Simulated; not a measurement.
**BHO (singlet): correlated methods under varied settings at scale of all distances = 1.000**

What do other methods and options give for BHO (singlet) at this geometry, and how long do they take?

Program: an electronic-structure code, Gaussian basis. Level of theory: the settings change from run to run. These are calculated values, not measurements.

12 further runs of the same task are left out: 10 that didn't finish, 2 set aside as unsound or not needed.

### Step 1. The system

The geometry derives from a PBE0/def2-TZVP stationary point (not a proven minimum). All distances are scaled together.

3 atoms, charge 0, spin multiplicity 1.

Atoms are counted from 1 here; the program's logs count them from 0.

Bond lengths: B1–O2 1.272 Å, O2–H3 0.952 Å. Angles: B1–O2–H3 180.0°.

### Step 2. NEVPT4(SD)(6,5)/6-31G

in.yaml reads:

```yaml
crystal:
  periodic: [false, false, false]
  atoms:
    - {symbol: B, position_ang: [0.000000, 0.000000, 1.165459]}
    - {symbol: O, position_ang: [0.000000, 0.000000, -0.106612]}
    - {symbol: H, position_ang: [0.000000, 0.000000, -1.058847]}
basis:
  gaussian: {orbitals: 6-31G}
correlation: {method: fic_nevpt4_sd, electrons: outside_noble_gas, active_space: {window: {electrons: 6, orbitals: 5}}}
accuracy: high
```

Launch:

```bash
dft run in.yaml --threads 1 --pin off --events-out ev --progress --plain --max-ram 2393MiB
```

Output:

```text
Functional definition: HF
  name "HF"
  cite "Fock, Z. Phys. 61, 126 (1930) doi:10.1007/BF01340294"
  parent pbe
  exchange = exact_x
  correlation = 0
410 factors; integrals over basis functions are off by at most 2.1e-9 eV
mean field evaluation 1: about -2721.3504 eV, gradient 2.6e1 eV
mean field evaluation 2: about -2721.3524 eV, gradient 2.6e1 eV
mean field evaluation 4: about -2722.5947 eV, gradient 1.5e0 eV
mean field evaluation 8: about -2722.6055 eV, gradient 4.5e-4 eV
mean field -2722.60550365 eV, -100.0539068107 hartree, gradient 1.6e-8 eV, S^2 0.000000; 0 other end points of the search recorded, 0 dependent functions left out
reference -2722.60550365 eV, -100.0539068107 hartree; 7, 7 occupied and 13, 13 virtual orbitals, 410 factors
state -2723.92187209 eV, -100.1022824587 hartree
state -2723.92187209 eV, -100.1022824587 hartree; corrected -2727.25033358 eV, -100.2246011625 hartree
state -2723.83730004 eV, -100.0991744931 hartree
state -2723.83730004 eV, -100.0991744931 hartree; corrected -2727.25421642 eV, -100.2247438541 hartree
state -2723.83730004 eV, -100.0991744931 hartree; corrected -2727.25421642 eV, -100.2247438541 hartree
WARN: the results are in doubt because another end's mean lies 0.085 eV lower, and its corrected mean 0.004 eV higher
Total energy: -2727.25421642 eV, -100.2247438541 hartree
In doubt: another end's mean lies 0.085 eV lower, and its corrected mean 0.004 eV higher
```

It took 1.3 s on 1 thread of Arm Neoverse V1, shared host.

From the report: 52 determinants; active occupations 2.00, 1.98, 1.98, 0.02, 0.02. Mind the lines of doubt at the end of the log.

### Step 3. CISD/6-31G

Changes to in.yaml since step 2:

```diff
@@ -8,3 +8,4 @@
   gaussian: {orbitals: 6-31G}
-correlation: {method: fic_nevpt4_sd, electrons: outside_noble_gas, active_space: {window: {electrons: 6, orbitals: 5}}}
+correlation: {active_space: {ras: {orbitals: [5, 0, 13], electrons: 10, max_holes: 2, max_particles: 2}, fixed_orbitals: true}}
 accuracy: high
+output: {forces: true}
```

The command is unchanged.

Output:

```text
Functional definition: HF
  name "HF"
  cite "Fock, Z. Phys. 61, 126 (1930) doi:10.1007/BF01340294"
  parent pbe
  exchange = exact_x
  correlation = 0
410 factors; integrals over basis functions are off by at most 2.1e-9 eV
mean field evaluation 1: about -2721.3504 eV, gradient 2.6e1 eV
mean field evaluation 2: about -2721.3524 eV, gradient 2.6e1 eV
mean field evaluation 4: about -2722.5947 eV, gradient 1.5e0 eV
mean field evaluation 8: about -2722.6055 eV, gradient 4.5e-4 eV
mean field -2722.60550365 eV, -100.0539068107 hartree, gradient 1.6e-8 eV, S^2 0.000000; 0 other end points of the search recorded, 0 dependent functions left out
reference -2722.60550365 eV, -100.0539068107 hartree; 7, 7 occupied and 13, 13 virtual orbitals, 410 factors
state -2727.12183459 eV, -100.2198789118 hartree
the calculation of the forces begins
mean field evaluation 16: about -2722.6055 eV, gradient 1.6e-8 eV
Total energy: -2727.12183459 eV, -100.2198789118 hartree
Atom 0 at     0.000000     0.000000     1.165459 Å, force     0.000000    -0.000000     2.337078 eV/Å
Atom 1 at     0.000000     0.000000    -0.106612 Å, force    -0.000000     0.000000    -2.206880 eV/Å
Atom 2 at     0.000000     0.000000    -1.058847 Å, force     0.000000    -0.000000    -0.130198 eV/Å
Dipole moment:     0.000000    -0.000000    -0.763437 e Å
```

Wall time 0.72 s (1 thread of Arm Neoverse V1, shared host).

From the report: 1,764 determinants.

### Step 4. BCCD on UHF/6-31G

in.yaml reads:

```yaml
crystal:
  periodic: [false, false, false]
  atoms:
    - {symbol: B, position_ang: [0.000000, 0.000000, 1.165459]}
    - {symbol: O, position_ang: [0.000000, 0.000000, -0.106612]}
    - {symbol: H, position_ang: [0.000000, 0.000000, -1.058847]}
basis:
  gaussian: {orbitals: 6-31G}
magnetization: {spin_polarized: true, initial_magnetization: 0}
correlation: {method: bccd, electrons: all}
```

Launched as before.

Output:

```text
Functional definition: HF
  name "HF"
  cite "Fock, Z. Phys. 61, 126 (1930) doi:10.1007/BF01340294"
  parent pbe
  exchange = exact_x
  correlation = 0
233 factors; integrals over basis functions are off by at most 2.6e-4 eV
mean field evaluation 1: about -2721.3504 eV, gradient 1.8e1 eV
mean field evaluation 2: about -2721.3524 eV, gradient 1.8e1 eV
mean field evaluation 4: about -2722.5946 eV, gradient 1.1e0 eV
mean field evaluation 8: about -2722.6055 eV, gradient 5.7e-4 eV
mean field evaluation 16: about -2721.3101 eV, gradient 5.4e0 eV
mean field -2722.60547316 eV, -100.0539056904 hartree, gradient 1.7e-6 eV, S^2 0.000000; 2 other end points of the search recorded, 0 dependent functions left out
reference -2722.60547316 eV, -100.0539056904 hartree; 7, 7 occupied and 13, 13 virtual orbitals, 233 factors
second order -4.49512726 eV of doubles, -0.00000000 eV of singles
cycle   1  -4.57091597 eV  change   -7.6e-2 eV  update   8.3e-2
cycle   2  -4.78764429 eV  change   -2.2e-1 eV  update   3.3e-2
cycle   3  -4.86992553 eV  change   -8.2e-2 eV  update   1.8e-2
cycle   4  -4.86830227 eV  change    1.6e-3 eV  update   3.8e-3
cycle   5  -4.86687801 eV  change    1.4e-3 eV  update   1.5e-3
cycle   6  -4.86698738 eV  change   -1.1e-4 eV  update   5.3e-4
cycle   7  -4.86669664 eV  change    2.9e-4 eV  update   1.8e-4
cycle   8  -4.86670303 eV  change   -6.4e-6 eV  update   4.5e-5
cycle   9  -4.86671862 eV  change   -1.6e-5 eV  update   1.0e-5
cycle  10  -4.86671346 eV  change    5.2e-6 eV  update   2.6e-6
Total energy: -2727.47218662 eV, -100.2327541111 hartree
```

Wall time 0.42 s (1 thread of Arm Neoverse V1, shared host).

From the report: ⟨S²⟩ of the determinant 0.000 (pure singlet: 0.00); correlation -4.8667 eV; largest double amplitude 0.12.

### Step 5. CCSD(T) on RHF/STO-3G

Changes to in.yaml since step 4:

```diff
@@ -7,4 +7,5 @@
 basis:
-  gaussian: {orbitals: 6-31G}
-magnetization: {spin_polarized: true, initial_magnetization: 0}
-correlation: {method: bccd, electrons: all}
+  gaussian: {orbitals: STO-3G}
+magnetization: {spin_polarized: false}
+correlation: {method: ccsd_t, electrons: valence}
+scf: {lower_state_search: off}
```

Launched as before.

Output:

```text
Functional definition: HF
  name "HF"
  cite "Fock, Z. Phys. 61, 126 (1930) doi:10.1007/BF01340294"
  parent pbe
  exchange = exact_x
  correlation = 0
these checks for a lower state are left out or cut short: stability, starts, cluster_reference, orbital_swaps, neighbouring_geometries, increment
145 factors; integrals over basis functions are off by at most 8.2e-5 eV
mean field evaluation 1: about -2685.5134 eV, gradient 1.2e1 eV
mean field evaluation 2: about -2685.5457 eV, gradient 1.2e1 eV
mean field evaluation 4: about -2685.9801 eV, gradient 8.8e-1 eV
mean field evaluation 8: about -2685.9835 eV, gradient 1.4e-6 eV
mean field -2685.98346126 eV, -98.7080715765 hartree, gradient 4.8e-7 eV, S^2 0.000000; 0 other end points of the search recorded, 0 dependent functions left out
2 core orbitals not correlated: weight in the atoms' cores, before any rotation towards them, 1.000 or more for the frozen orbitals, at most 0.000 for the correlated occupied ones
reference -2685.98346126 eV, -98.7080715765 hartree; 5, 5 occupied and 4, 4 virtual orbitals, 145 factors
second order -2.13995955 eV of doubles, -0.00000000 eV of singles
cycle   1  -2.32187682 eV  change   -1.8e-1 eV  update   9.5e-2
cycle   2  -2.57447831 eV  change   -2.5e-1 eV  update   3.3e-2
cycle   3  -2.66234028 eV  change   -8.8e-2 eV  update   1.8e-2
cycle   4  -2.66442518 eV  change   -2.1e-3 eV  update   3.7e-3
cycle   5  -2.66585602 eV  change   -1.4e-3 eV  update   1.2e-3
cycle   6  -2.66562291 eV  change    2.3e-4 eV  update   3.4e-4
cycle   7  -2.66567001 eV  change   -4.7e-5 eV  update   8.0e-5
cycle   8  -2.66571100 eV  change   -4.1e-5 eV  update   2.6e-5
cycle   9  -2.66569721 eV  change    1.4e-5 eV  update   4.3e-6
cycle  10  -2.66569598 eV  change    1.2e-6 eV  update   1.0e-6
perturbative correction -0.16615876 eV, -0.0061062216 hartree
Total energy: -2688.81531600 eV, -98.8121403187 hartree
Checks for a lower state left out: stability, starts, cluster_reference, orbital_swaps, neighbouring_geometries, increment
```

Wall time 0.12 s (1 thread of Arm Neoverse V1, shared host).

From the report: correlation -2.8319 eV; T1 0.023; largest double amplitude 0.13.

### Step 6. CCSDT(Q) on RHF/6-31G

Changes to in.yaml since step 5:

```diff
@@ -7,5 +7,6 @@
 basis:
-  gaussian: {orbitals: STO-3G}
+  gaussian: {orbitals: 6-31G}
 magnetization: {spin_polarized: false}
-correlation: {method: ccsd_t, electrons: valence}
+correlation: {method: ccsdt_q, electrons: outside_noble_gas}
 scf: {lower_state_search: off}
+output: {forces: true}
```

The command is unchanged.

Output:

```text
Functional definition: HF
  name "HF"
  cite "Fock, Z. Phys. 61, 126 (1930) doi:10.1007/BF01340294"
  parent pbe
  exchange = exact_x
  correlation = 0
these checks for a lower state are left out or cut short: starts, cluster_reference, orbital_swaps, neighbouring_geometries, increment
386 factors; integrals over basis functions are off by at most 1.1e-7 eV
mean field evaluation 1: about -2721.3504 eV, gradient 2.6e1 eV
mean field evaluation 2: about -2721.3524 eV, gradient 2.6e1 eV
mean field evaluation 4: about -2722.5947 eV, gradient 1.5e0 eV
mean field evaluation 8: about -2722.6055 eV, gradient 4.5e-4 eV
mean field -2722.60550361 eV, -100.0539068092 hartree, gradient 1.8e-6 eV, S^2 0.000000; 0 other end points of the search recorded, 0 dependent functions left out
2 core orbitals not correlated: weight in the atoms' cores, before any rotation towards them, 1.000 or more for the frozen orbitals, at most 0.000 for the correlated occupied ones
reference -2722.60550361 eV, -100.0539068092 hartree; 5, 5 occupied and 13, 13 virtual orbitals, 386 factors
second order -4.42880267 eV of doubles, -0.00000000 eV of singles
cycle   1  -4.51236153 eV  change   -8.4e-2 eV  update   8.9e-2
cycle   2  -4.78948860 eV  change   -2.8e-1 eV  update   4.5e-2
cycle   3  -4.96581277 eV  change   -1.8e-1 eV  update   2.4e-2
cycle   4  -4.95704700 eV  change    8.8e-3 eV  update   4.8e-3
cycle   5  -4.95474246 eV  change    2.3e-3 eV  update   2.2e-3
cycle   6  -4.95651921 eV  change   -1.8e-3 eV  update   9.2e-4
cycle   7  -4.95600084 eV  change    5.2e-4 eV  update   3.9e-4
cycle   8  -4.95598744 eV  change    1.3e-5 eV  update   1.3e-4
cycle   9  -4.95610855 eV  change   -1.2e-4 eV  update   5.0e-5
cycle  10  -4.95611873 eV  change   -1.0e-5 eV  update   1.5e-5
cycle  11  -4.95611904 eV  change   -3.1e-7 eV  update   4.9e-6
cycle  12  -4.95611907 eV  change   -2.4e-8 eV  update   1.5e-6
cycle  13  -4.95611804 eV  change    1.0e-6 eV  update   3.9e-7
perturbative correction -0.01730209 eV, -0.0006358402 hartree
the calculation of the forces begins
Total energy: -2727.57892374 eV, -100.2366766281 hartree
Atom 0 at     0.000000     0.000000     1.165459 Å, force     0.000000     0.000000     2.704524 eV/Å
Atom 1 at     0.000000     0.000000    -0.106612 Å, force    -0.000000    -0.000000    -2.263065 eV/Å
Atom 2 at     0.000000     0.000000    -1.058847 Å, force     0.000000    -0.000000    -0.441459 eV/Å
Dipole moment:    -0.000000     0.000000    -0.759136 e Å
Checks for a lower state left out: starts, cluster_reference, orbital_swaps, neighbouring_geometries, increment
```

Wall time 3.3 s (1 thread of Arm Neoverse V1, shared host).

From the report: correlation -4.9734 eV; T1 0.018; largest double amplitude 0.13.

(Part 1 of 2 ends here.)
